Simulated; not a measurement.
Formation enthalpy of some silicides and borides

Method: LDA (PAW). References are measured values at room or unstated temperature, uncorrected, so that the deviations hold thermal and zero-point effects besides the level's error. The table is a random draw of 10 from 11 solids with such references.

Values in eV/atom.

| solid | reference | LDA | deviation (eV/atom) |
|---|---|---|---|
| fluorite CoSi2 | -0.362† | -0.621 | -0.259 |
| antifluorite Mg2Si | -0.269† | -0.173 | +0.096 |
| A15 V3Si (cubic form, which distorts at low temperature) | -0.481† | -0.512 | -0.031 |
| B20 (FeSi-type) CoSi | -0.511† | -0.769 | -0.258 |
| B20 (FeSi-type) RuSi | -0.602† | -0.695 | -0.093 |
| ZrSi2 (Cmcm, No. 63) | -0.625† | ? | ? |
| C11b WSi2 | -0.283† | -0.439 | -0.156 |
| C11b MoSi2 | -0.496† | -0.589 | -0.093 |
| B20 (FeSi-type) MnSi | -0.408† | -0.516 | -0.108 |
| A15 Mo3Si | -0.324† | -0.368 | -0.044 |

Problem. Estimate the withheld LDA value.

Solution. The deviations of the other rows run from -0.259 eV/atom to +0.096 eV/atom, with a median of -0.093 eV/atom; carried to the reference -0.625 it gives -0.718 eV/atom. The run gives -0.761 eV/atom (-0.136 eV/atom); the row was picked among those where that median comes within half of the row's own deviation. Over these 10 solids the mean deviation is -0.108 eV/atom, the mean absolute deviation 0.127 eV/atom (median 0.102 eV/atom), and the worst case fluorite CoSi2 at -0.259 eV/atom (its reference is marked and can be at fault); the value is below the reference in 9 of 10 cases. Over all 11 the mean deviation is -0.126 eV/atom and the mean absolute deviation 0.144 eV/atom (median 0.108 eV/atom).

Spin–orbit coupling is left out, also for the solids with elements from indium on (C11b WSi2); its size isn't shown.

† marks references with one source in our tables, § those from which another value on file, of any temperature, differs by over 15 %.

Differences are worked out from the printed values.

The solid named is at each level's own relaxed cell; a reference phase can be a single point on another level's cell. Caveats: symmetry holds this phase in the static calculation, where it need not be a minimum (A15 V3Si); the magnetic order was assumed, not searched for or taken from measurement (B20 (FeSi-type) MnSi); the relaxation could not lower the start's symmetry, so the cell can be a saddle point above a distorted one (ZrSi2). The program's density-functional and Hartree–Fock values are scalar-relativistic unless marked +SOC, with PAW data made under PBE.

Run without spin polarisation: B20 (FeSi-type) CoSi, B20 (FeSi-type) RuSi, ZrSi2, C11b WSi2, C11b MoSi2.

Density-functional runs with spin start from parallel moments for B20 (FeSi-type) MnSi.

Not in this set, of the silicides and borides with a reference value in our tables and a result at some level: 21 for no value at LDA (not run, a failed fit, an unstable or unbound cell, or a value held back for tests); 12 for a reference of another kind, counted apart (AlB2-type ErSi2, Hf3Si2 (P4/mbm, No. 127), HoSi2 (I4₁/amd, No. 141), Mn2B (I4/mcm, No. 140), PrB4 (P4/mbm, No. 127) and 7 more); 4 for a doubt noted on the run at LDA (AlB2-type HfB2, AlB2-type MgB2, AlB2-type TiB2, AlB2-type ZrB2); 2 for a magnetic order that the level lost (LDA) (Co2Si (Pnma, No. 62), AlB2-type CrB2). These can be a level's worst cases. At least 6 more with a reference value are held back for tests. Layered and molecular crystals are counted apart.

References as tabulated in Wang et al. (2021), doi:10.1038/s41598-021-94550-5; the CRC Handbook.
